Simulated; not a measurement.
# CHSi (doublet): PBE0, B3LYP, wB97M-V over a scan of the scale of all distances, 6-31G, part 2 of 3

Gaussian basis; 6-31G, all electrons in the functionals.

**12. B3LYP, 1.130**

The input, in.yaml:

```yaml
crystal:
  periodic: [false, false, false]
  atoms:
    - {symbol: Si, position_ang: [0.000000, 0.000000, 1.674029]}
    - {symbol: C, position_ang: [0.000000, 0.000000, -0.227141]}
    - {symbol: H, position_ang: [0.000000, 0.000000, -1.446889]}
basis:
  gaussian: {orbitals: 6-31G}
magnetization: {spin_polarized: true, initial_magnetization: 1}
hamiltonian: {xc: {name: B3LYP}}
```

Command:

```
> dft run in.yaml --threads 1 --pin off --events-out ev --progress --plain --max-ram 2393MiB
```

The log of the run (excerpt; [...] marks lines left out):

```text
Functional definition: B3LYP
  name "B3LYP"
  cite "Stephens, Devlin, Chabalowski & Frisch, J. Phys. Chem. 98, 11623 (1994) doi:10.1021/j100096a001"
  cite "Becke, Phys. Rev. A 38, 3098 (1988) doi:10.1103/PhysRevA.38.3098"
  cite "Lee, Yang & Parr, Phys. Rev. B 37, 785 (1988) doi:10.1103/PhysRevB.37.785"
  cite "Vosko, Wilk & Nusair, Can. J. Phys. 58, 1200 (1980) doi:10.1139/p80-159"
[...]
299 factors; integrals over basis functions are off by at most 2.7e-4 eV
[...]
mean field -8925.44783649 eV, -328.0041581052 hartree, gradient 2.9e-5 eV, S^2 0.797578; 3 other end points of the search recorded, 0 dependent functions left out
reference -8925.44799746 eV, -328.0041640209 hartree; 11, 10 occupied and 13, 14 virtual orbitals, 299 factors
Total energy: -8925.44799746 eV, -328.0041640209 hartree
```

Run time: 1.2 s. Hardware: 1 thread of Arm Neoverse V1, shared host.

From the report: ⟨S²⟩ of the determinant 0.798 (pure doublet: 0.75).

From 1.000: +13.4 kcal/mol.

**13. B3LYP, 1.299**

The input, in.yaml:

```yaml
crystal:
  periodic: [false, false, false]
  atoms:
    - {symbol: Si, position_ang: [0.000000, 0.000000, 1.924393]}
    - {symbol: C, position_ang: [0.000000, 0.000000, -0.261111]}
    - {symbol: H, position_ang: [0.000000, 0.000000, -1.663282]}
basis:
  gaussian: {orbitals: 6-31G}
magnetization: {spin_polarized: true, initial_magnetization: 1}
hamiltonian: {xc: {name: B3LYP}}
```

Same command.

The log of the run (excerpt; [...] marks lines left out):

```text
Functional definition: B3LYP
  name "B3LYP"
  cite "Stephens, Devlin, Chabalowski & Frisch, J. Phys. Chem. 98, 11623 (1994) doi:10.1021/j100096a001"
  cite "Becke, Phys. Rev. A 38, 3098 (1988) doi:10.1103/PhysRevA.38.3098"
  cite "Lee, Yang & Parr, Phys. Rev. B 37, 785 (1988) doi:10.1103/PhysRevB.37.785"
  cite "Vosko, Wilk & Nusair, Can. J. Phys. 58, 1200 (1980) doi:10.1139/p80-159"
[...]
299 factors; integrals over basis functions are off by at most 3.0e-4 eV
[...]
mean field -8923.55103452 eV, -327.9344519185 hartree, gradient 2.0e-5 eV, S^2 1.215356; 3 other end points of the search recorded, 0 dependent functions left out
reference -8923.55120622 eV, -327.9344582284 hartree; 11, 10 occupied and 13, 14 virtual orbitals, 299 factors
Total energy: -8923.55120622 eV, -327.9344582284 hartree
```

It took 2 s on 1 thread of Arm Neoverse V1, shared host.

From the report: ⟨S²⟩ of the determinant 1.215 (pure doublet: 0.75).

From 1.000: +57.1 kcal/mol.

**14. B3LYP, 1.479**

The input, in.yaml:

```yaml
crystal:
  periodic: [false, false, false]
  atoms:
    - {symbol: Si, position_ang: [0.000000, 0.000000, 2.191052]}
    - {symbol: C, position_ang: [0.000000, 0.000000, -0.297293]}
    - {symbol: H, position_ang: [0.000000, 0.000000, -1.893759]}
basis:
  gaussian: {orbitals: 6-31G}
magnetization: {spin_polarized: true, initial_magnetization: 1}
hamiltonian: {xc: {name: B3LYP}}
```

Launched as before.

The log of the run (excerpt; [...] marks lines left out):

```text
Functional definition: B3LYP
  name "B3LYP"
  cite "Stephens, Devlin, Chabalowski & Frisch, J. Phys. Chem. 98, 11623 (1994) doi:10.1021/j100096a001"
  cite "Becke, Phys. Rev. A 38, 3098 (1988) doi:10.1103/PhysRevA.38.3098"
  cite "Lee, Yang & Parr, Phys. Rev. B 37, 785 (1988) doi:10.1103/PhysRevB.37.785"
  cite "Vosko, Wilk & Nusair, Can. J. Phys. 58, 1200 (1980) doi:10.1139/p80-159"
[...]
299 factors; integrals over basis functions are off by at most 3.3e-4 eV
[...]
mean field -8921.58700270 eV, -327.8622750805 hartree, gradient 5.0e-5 eV, S^2 1.502130; 10 other end points of the search recorded, 0 dependent functions left out
reference -8921.58719005 eV, -327.8622819654 hartree; 11, 10 occupied and 13, 14 virtual orbitals, 299 factors
Total energy: -8921.58719005 eV, -327.8622819654 hartree
```

It took 3.3 s on 1 thread of Arm Neoverse V1, shared host.

From the report: ⟨S²⟩ of the determinant 1.502 (pure doublet: 0.75). The determinant is far from a pure spin state, so its energy mixes those of several spin states (harmless only where they are near-degenerate, as at dissociation).

From 1.000: +102.4 kcal/mol.

**15. B3LYP, 1.751**

The input, in.yaml:

```yaml
crystal:
  periodic: [false, false, false]
  atoms:
    - {symbol: Si, position_ang: [0.000000, 0.000000, 2.594004]}
    - {symbol: C, position_ang: [0.000000, 0.000000, -0.351967]}
    - {symbol: H, position_ang: [0.000000, 0.000000, -2.242037]}
basis:
  gaussian: {orbitals: 6-31G}
magnetization: {spin_polarized: true, initial_magnetization: 1}
hamiltonian: {xc: {name: B3LYP}}
```

Same command.

The log of the run (excerpt; [...] marks lines left out):

```text
Functional definition: B3LYP
  name "B3LYP"
  cite "Stephens, Devlin, Chabalowski & Frisch, J. Phys. Chem. 98, 11623 (1994) doi:10.1021/j100096a001"
  cite "Becke, Phys. Rev. A 38, 3098 (1988) doi:10.1103/PhysRevA.38.3098"
  cite "Lee, Yang & Parr, Phys. Rev. B 37, 785 (1988) doi:10.1103/PhysRevB.37.785"
  cite "Vosko, Wilk & Nusair, Can. J. Phys. 58, 1200 (1980) doi:10.1139/p80-159"
[...]
299 factors; integrals over basis functions are off by at most 2.0e-4 eV
[...]
mean field -8919.37490567 eV, -327.7809820140 hartree, gradient 2.4e-5 eV, S^2 1.790383; 12 other end points of the search recorded, 0 dependent functions left out
reference -8919.37511608 eV, -327.7809897465 hartree; 11, 10 occupied and 13, 14 virtual orbitals, 299 factors
Total energy: -8919.37511608 eV, -327.7809897465 hartree
```

Wall time 3.1 s (1 thread of Arm Neoverse V1, shared host).

From the report: ⟨S²⟩ of the determinant 1.790 (pure doublet: 0.75). The determinant is far from a pure spin state, so its energy mixes those of several spin states (harmless only where they are near-degenerate, as at dissociation).

From 1.000: +153.4 kcal/mol.

**16. B3LYP, 1.986**

The input, in.yaml:

```yaml
crystal:
  periodic: [false, false, false]
  atoms:
    - {symbol: Si, position_ang: [0.000000, 0.000000, 2.942143]}
    - {symbol: C, position_ang: [0.000000, 0.000000, -0.399205]}
    - {symbol: H, position_ang: [0.000000, 0.000000, -2.542939]}
basis:
  gaussian: {orbitals: 6-31G}
magnetization: {spin_polarized: true, initial_magnetization: 1}
hamiltonian: {xc: {name: B3LYP}}
```

The command is unchanged.

The log of the run (excerpt; [...] marks lines left out):

```text
Functional definition: B3LYP
  name "B3LYP"
  cite "Stephens, Devlin, Chabalowski & Frisch, J. Phys. Chem. 98, 11623 (1994) doi:10.1021/j100096a001"
  cite "Becke, Phys. Rev. A 38, 3098 (1988) doi:10.1103/PhysRevA.38.3098"
  cite "Lee, Yang & Parr, Phys. Rev. B 37, 785 (1988) doi:10.1103/PhysRevB.37.785"
  cite "Vosko, Wilk & Nusair, Can. J. Phys. 58, 1200 (1980) doi:10.1139/p80-159"
[...]
299 factors; integrals over basis functions are off by at most 1.3e-4 eV
[...]
mean field -8918.41065680 eV, -327.7455465214 hartree, gradient 1.5e-6 eV, S^2 2.176882; 15 other end points of the search recorded, 0 dependent functions left out
reference -8918.41088687 eV, -327.7455549766 hartree; 11, 10 occupied and 13, 14 virtual orbitals, 299 factors
Total energy: -8918.41088687 eV, -327.7455549766 hartree
```

It took 8.5 s on 1 thread of Arm Neoverse V1, shared host.

From the report: ⟨S²⟩ of the determinant 2.177 (pure doublet: 0.75). The determinant is far from a pure spin state, so its energy mixes those of several spin states (harmless only where they are near-degenerate, as at dissociation).

From 1.000: +175.6 kcal/mol.

**17. B3LYP, 2.390**

The input, in.yaml:

```yaml
crystal:
  periodic: [false, false, false]
  atoms:
    - {symbol: Si, position_ang: [0.000000, 0.000000, 3.540646]}
    - {symbol: C, position_ang: [0.000000, 0.000000, -0.480412]}
    - {symbol: H, position_ang: [0.000000, 0.000000, -3.060233]}
basis:
  gaussian: {orbitals: 6-31G}
magnetization: {spin_polarized: true, initial_magnetization: 1}
hamiltonian: {xc: {name: B3LYP}}
```

Launched as before.

The log of the run (excerpt; [...] marks lines left out):

```text
Functional definition: B3LYP
  name "B3LYP"
  cite "Stephens, Devlin, Chabalowski & Frisch, J. Phys. Chem. 98, 11623 (1994) doi:10.1021/j100096a001"
  cite "Becke, Phys. Rev. A 38, 3098 (1988) doi:10.1103/PhysRevA.38.3098"
  cite "Lee, Yang & Parr, Phys. Rev. B 37, 785 (1988) doi:10.1103/PhysRevB.37.785"
  cite "Vosko, Wilk & Nusair, Can. J. Phys. 58, 1200 (1980) doi:10.1139/p80-159"
[...]
299 factors; integrals over basis functions are off by at most 2.0e-4 eV
[...]
mean field -8917.82170079 eV, -327.7239027873 hartree, gradient 3.4e-6 eV, S^2 2.523323; 29 other end points of the search recorded, 0 dependent functions left out
reference -8917.82194649 eV, -327.7239118167 hartree; 11, 10 occupied and 13, 14 virtual orbitals, 299 factors
Total energy: -8917.82194649 eV, -327.7239118167 hartree
```

Run time: 20 s. Hardware: 1 thread of Arm Neoverse V1, shared host.

From the report: ⟨S²⟩ of the determinant 2.523 (pure doublet: 0.75). The determinant is far from a pure spin state, so its energy mixes those of several spin states (harmless only where they are near-degenerate, as at dissociation).

From 1.000: +189.2 kcal/mol.

**18. wB97M-V, 0.882**

The input, in.yaml:

```yaml
crystal:
  periodic: [false, false, false]
  atoms:
    - {symbol: Si, position_ang: [0.000000, 0.000000, 1.306632]}
    - {symbol: C, position_ang: [0.000000, 0.000000, -0.177290]}
    - {symbol: H, position_ang: [0.000000, 0.000000, -1.129341]}
basis:
  gaussian: {orbitals: 6-31G}
magnetization: {spin_polarized: true, initial_magnetization: 1}
hamiltonian: {xc: {name: wB97M-V}}
output: {forces: true, orbitals: {seedname: orbitals}}
```

Same command.

The log of the run:

```text
Functional definition: wB97M-V
  name "wB97M-V"
  cite "Mardirossian & Head-Gordon, J. Chem. Phys. 144, 214110 (2016) doi:10.1063/1.4952647"
  cite "Becke, J. Chem. Phys. 107, 8554 (1997) doi:10.1063/1.475007"
  cite "Vydrov & Van Voorhis, J. Chem. Phys. 133, 244103 (2010) doi:10.1063/1.3521275"
  # Of w^i u^j: cxij and so on, Table III.
  parameter omega = 0.3/bohr
  parameter cx = 0.15
  parameter cx01 = 1.007
  parameter cx10 = 0.259
  parameter css00 = 0.443
  parameter css04 = -1.437
  parameter css10 = -4.535
  parameter css20 = -3.390
  parameter css43 = 4.278
  parameter cos00 = 1.000
  parameter cos10 = 1.358
  parameter cos20 = 2.924
  parameter cos21 = -8.812
  parameter cos60 = -1.390
  parameter cos61 = 9.142
  parameter b = 6.0
  parameter c = 0.01
  gx(w, u) = 1 - cx + cx01*u + cx10*w
  gss(w, u) = css00 + css04*u^4 + css10*w + css20*w^2 + css43*w^4*u^3
  gos(w, u) = cos00 + cos10*w + (cos20 + cos21*u)*w^2 + (cos60 + cos61*u)*w^6
  exchange = spin_sum(e_x_unif_sr(omega)*gx(b97_w, b97_u_x)) + cx*exact_x_sr(omega) + exact_x_lr(omega)
  correlation = spin_sum(e_c_pw_mod_same_spin*gss(b97_w, b97_u_same))
      + integral(e_c_pw_mod_opposite_spin*gos(b97_w_opposite, b97_u_opposite)) + vv10(b, c)
299 factors; integrals over basis functions are off by at most 2.3e-4 eV
116 factors; integrals over basis functions are off by at most 3.7e-6 eV
mean field evaluation 1: about -8914.2774 eV, gradient 3.7e1 eV
mean field evaluation 2: about -8903.4868 eV, gradient 5.2e1 eV
mean field evaluation 4: about -8921.9671 eV, gradient 8.5e-1 eV
mean field evaluation 8: about -8922.0245 eV, gradient 1.3e-1 eV
mean field evaluation 16: about -8922.0260 eV, gradient 2.9e-5 eV
mean field evaluation 32: about -8922.7859 eV, gradient 2.4e-5 eV
mean field -8922.78586443 eV, -327.9063324365 hartree, gradient 1.7e-5 eV, S^2 0.753176; 3 other end points of the search recorded, 0 dependent functions left out
the calculation of the forces begins
reference -8922.78589266 eV, -327.9063334739 hartree; 11, 10 occupied and 13, 14 virtual orbitals, 299 factors
Total energy: -8922.78589266 eV, -327.9063334739 hartree
Atom 0 at     0.000000     0.000000     1.306632 Å, force     0.000000    -0.000000    13.811461 eV/Å
Atom 1 at     0.000000     0.000000    -0.177290 Å, force    -0.000000    -0.000000    -7.027419 eV/Å
Atom 2 at     0.000000     0.000000    -1.129341 Å, force     0.000000     0.000000    -6.784042 eV/Å
Dipole moment:     0.000000     0.000000    -0.214510 e Å
```

It took 9 s on 1 thread of Arm Neoverse V1, shared host.

From the report: ⟨S²⟩ of the determinant 0.753 (pure doublet: 0.75).

**19. wB97M-V, 1.000**

The input, in.yaml:

```yaml
crystal:
  periodic: [false, false, false]
  atoms:
    - {symbol: Si, position_ang: [0.000000, 0.000000, 1.481442]}
    - {symbol: C, position_ang: [0.000000, 0.000000, -0.201009]}
    - {symbol: H, position_ang: [0.000000, 0.000000, -1.280432]}
basis:
  gaussian: {orbitals: 6-31G}
magnetization: {spin_polarized: true, initial_magnetization: 1}
hamiltonian: {xc: {name: wB97M-V}}
output: {orbitals: {seedname: orbitals}}
```

Same command.

The log of the run (excerpt; [...] marks lines left out):

```text
Functional definition: wB97M-V
  name "wB97M-V"
  cite "Mardirossian & Head-Gordon, J. Chem. Phys. 144, 214110 (2016) doi:10.1063/1.4952647"
  cite "Becke, J. Chem. Phys. 107, 8554 (1997) doi:10.1063/1.475007"
  cite "Vydrov & Van Voorhis, J. Chem. Phys. 133, 244103 (2010) doi:10.1063/1.3521275"
  # Of w^i u^j: cxij and so on, Table III.
[...]
  gx(w, u) = 1 - cx + cx01*u + cx10*w
[...]
299 factors; integrals over basis functions are off by at most 2.4e-4 eV
116 factors; integrals over basis functions are off by at most 4.5e-6 eV
[...]
mean field -8924.47866851 eV, -327.9685418390 hartree, gradient 1.6e-5 eV, S^2 0.758792; 0 other end points of the search recorded, 0 dependent functions left out
reference -8924.47869685 eV, -327.9685428802 hartree; 11, 10 occupied and 13, 14 virtual orbitals, 299 factors
Total energy: -8924.47869685 eV, -327.9685428802 hartree
```

Run time: 3.7 s. Hardware: 1 thread of Arm Neoverse V1, shared host.

From the report: ⟨S²⟩ of the determinant 0.759 (pure doublet: 0.75).

**20. wB97M-V, 1.130**

The input, in.yaml:

```yaml
crystal:
  periodic: [false, false, false]
  atoms:
    - {symbol: Si, position_ang: [0.000000, 0.000000, 1.674029]}
    - {symbol: C, position_ang: [0.000000, 0.000000, -0.227141]}
    - {symbol: H, position_ang: [0.000000, 0.000000, -1.446889]}
basis:
  gaussian: {orbitals: 6-31G}
magnetization: {spin_polarized: true, initial_magnetization: 1}
hamiltonian: {xc: {name: wB97M-V}}
output: {orbitals: {seedname: orbitals}}
```

Launched as before.

The log of the run:

```text
Functional definition: wB97M-V
  name "wB97M-V"
  cite "Mardirossian & Head-Gordon, J. Chem. Phys. 144, 214110 (2016) doi:10.1063/1.4952647"
  cite "Becke, J. Chem. Phys. 107, 8554 (1997) doi:10.1063/1.475007"
  cite "Vydrov & Van Voorhis, J. Chem. Phys. 133, 244103 (2010) doi:10.1063/1.3521275"
  # Of w^i u^j: cxij and so on, Table III.
  parameter omega = 0.3/bohr
  parameter cx = 0.15
  parameter cx01 = 1.007
  parameter cx10 = 0.259
  parameter css00 = 0.443
  parameter css04 = -1.437
  parameter css10 = -4.535
  parameter css20 = -3.390
  parameter css43 = 4.278
  parameter cos00 = 1.000
  parameter cos10 = 1.358
  parameter cos20 = 2.924
  parameter cos21 = -8.812
  parameter cos60 = -1.390
  parameter cos61 = 9.142
  parameter b = 6.0
  parameter c = 0.01
  gx(w, u) = 1 - cx + cx01*u + cx10*w
  gss(w, u) = css00 + css04*u^4 + css10*w + css20*w^2 + css43*w^4*u^3
  gos(w, u) = cos00 + cos10*w + (cos20 + cos21*u)*w^2 + (cos60 + cos61*u)*w^6
  exchange = spin_sum(e_x_unif_sr(omega)*gx(b97_w, b97_u_x)) + cx*exact_x_sr(omega) + exact_x_lr(omega)
  correlation = spin_sum(e_c_pw_mod_same_spin*gss(b97_w, b97_u_same))
      + integral(e_c_pw_mod_opposite_spin*gos(b97_w_opposite, b97_u_opposite)) + vv10(b, c)
299 factors; integrals over basis functions are off by at most 2.7e-4 eV
116 factors; integrals over basis functions are off by at most 5.4e-6 eV
mean field evaluation 1: about -8921.9641 eV, gradient 1.7e1 eV
mean field evaluation 2: about -8919.5414 eV, gradient 2.5e1 eV
mean field evaluation 4: about -8923.7471 eV, gradient 3.8e-1 eV
mean field evaluation 8: about -8923.7809 eV, gradient 1.2e-1 eV
mean field evaluation 16: about -8923.7852 eV, gradient 1.9e-3 eV
mean field evaluation 32: about -8923.7413 eV, gradient 5.5e-1 eV
mean field -8923.78521455 eV, -327.9430578758 hartree, gradient 1.4e-5 eV, S^2 0.817413; 2 other end points of the search recorded, 0 dependent functions left out
reference -8923.78524316 eV, -327.9430589273 hartree; 11, 10 occupied and 13, 14 virtual orbitals, 299 factors
Total energy: -8923.78524316 eV, -327.9430589273 hartree
```

Run time: 5 s. Hardware: 1 thread of Arm Neoverse V1, shared host.

From the report: ⟨S²⟩ of the determinant 0.817 (pure doublet: 0.75).

From 1.000: +16.0 kcal/mol.

**21. wB97M-V, 1.299**

The input, in.yaml:

```yaml
crystal:
  periodic: [false, false, false]
  atoms:
    - {symbol: Si, position_ang: [0.000000, 0.000000, 1.924393]}
    - {symbol: C, position_ang: [0.000000, 0.000000, -0.261111]}
    - {symbol: H, position_ang: [0.000000, 0.000000, -1.663282]}
basis:
  gaussian: {orbitals: 6-31G}
magnetization: {spin_polarized: true, initial_magnetization: 1}
hamiltonian: {xc: {name: wB97M-V}}
output: {forces: true, orbitals: {seedname: orbitals}}
```

Same command.

The log of the run:

```text
Functional definition: wB97M-V
  name "wB97M-V"
  cite "Mardirossian & Head-Gordon, J. Chem. Phys. 144, 214110 (2016) doi:10.1063/1.4952647"
  cite "Becke, J. Chem. Phys. 107, 8554 (1997) doi:10.1063/1.475007"
  cite "Vydrov & Van Voorhis, J. Chem. Phys. 133, 244103 (2010) doi:10.1063/1.3521275"
  # Of w^i u^j: cxij and so on, Table III.
  parameter omega = 0.3/bohr
  parameter cx = 0.15
  parameter cx01 = 1.007
  parameter cx10 = 0.259
  parameter css00 = 0.443
  parameter css04 = -1.437
  parameter css10 = -4.535
  parameter css20 = -3.390
  parameter css43 = 4.278
  parameter cos00 = 1.000
  parameter cos10 = 1.358
  parameter cos20 = 2.924
  parameter cos21 = -8.812
  parameter cos60 = -1.390
  parameter cos61 = 9.142
  parameter b = 6.0
  parameter c = 0.01
  gx(w, u) = 1 - cx + cx01*u + cx10*w
  gss(w, u) = css00 + css04*u^4 + css10*w + css20*w^2 + css43*w^4*u^3
  gos(w, u) = cos00 + cos10*w + (cos20 + cos21*u)*w^2 + (cos60 + cos61*u)*w^6
  exchange = spin_sum(e_x_unif_sr(omega)*gx(b97_w, b97_u_x)) + cx*exact_x_sr(omega) + exact_x_lr(omega)
  correlation = spin_sum(e_c_pw_mod_same_spin*gss(b97_w, b97_u_same))
      + integral(e_c_pw_mod_opposite_spin*gos(b97_w_opposite, b97_u_opposite)) + vv10(b, c)
299 factors; integrals over basis functions are off by at most 3.0e-4 eV
116 factors; integrals over basis functions are off by at most 7.9e-6 eV
mean field evaluation 1: about -8919.1198 eV, gradient 1.8e1 eV
mean field evaluation 2: about -8912.2605 eV, gradient 3.5e1 eV
mean field evaluation 4: about -8921.4863 eV, gradient 6.7e-1 eV
mean field evaluation 8: about -8921.4848 eV, gradient 4.4e-1 eV
mean field evaluation 16: about -8919.6845 eV, gradient 8.6e0 eV
mean field evaluation 32: about -8921.7644 eV, gradient 2.8e-3 eV
mean field evaluation 64: about -8921.4565 eV, gradient 1.1e-3 eV
mean field -8921.76441521 eV, -327.8687948697 hartree, gradient 2.6e-5 eV, S^2 1.297190; 2 other end points of the search recorded, 0 dependent functions left out
the calculation of the forces begins
reference -8921.76444406 eV, -327.8687959299 hartree; 11, 10 occupied and 13, 14 virtual orbitals, 299 factors
Total energy: -8921.76444406 eV, -327.8687959299 hartree
Atom 0 at     0.000000     0.000000     1.924393 Å, force     0.000000     0.000000    -4.314301 eV/Å
Atom 1 at     0.000000     0.000000    -0.261111 Å, force     0.000000    -0.000000    -0.330577 eV/Å
Atom 2 at     0.000000     0.000000    -1.663282 Å, force    -0.000000     0.000000     4.644877 eV/Å
Dipole moment:     0.000000    -0.000000     0.097551 e Å
```

Run time: 14 s. Hardware: 1 thread of Arm Neoverse V1, shared host.

From the report: ⟨S²⟩ of the determinant 1.297 (pure doublet: 0.75). The determinant is far from a pure spin state, so its energy mixes those of several spin states (harmless only where they are near-degenerate, as at dissociation).

From 1.000: +62.6 kcal/mol.

(Continued in part 3 of 3.)
